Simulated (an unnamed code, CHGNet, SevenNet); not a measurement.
**How well does each level of theory give the LO phonon frequency at L of 3C-SiC?**

Reference value: 838 cm⁻¹ (measured, temperature not stated, no zero-point or thermal correction; as tabulated in Wang et al. (1996), arXiv:mtrl-th/9510002).

Problem. Put these levels in order of the LO phonon frequency at L that they give for 3C-SiC, smallest first: CHGNet-r²SCAN (CHGNet), LDA (unnamed code), PBE (unnamed code), SevenNet-0 (SevenNet).

Solution. CHGNet-r²SCAN (471 cm⁻¹), SevenNet-0 (759 cm⁻¹), PBE (813 cm⁻¹), LDA (840 cm⁻¹)

Unless a cell is named, each level is at its own relaxed cell (CHGNet-r²SCAN 10.32, SevenNet-0 10.49, LDA 10.14, PBE 10.50 Å³/atom).

Differences against the reference: CHGNet-r²SCAN -44 %, SevenNet-0 -9.4 %, LDA +0.2 %, PBE -3.0 %.

The measured value isn't corrected to a static lattice, so vibrations enter the comparison.  Each level is taken at its own relaxed cell. The unnamed code's density-functional and Hartree–Fock values are scalar-relativistic unless marked +SOC, with PAW data made under PBE.

Machine-learned potentials (CHGNet-r²SCAN, SevenNet-0) are trained on DFT data, which may include these solids.

Differences are worked out from the printed values.
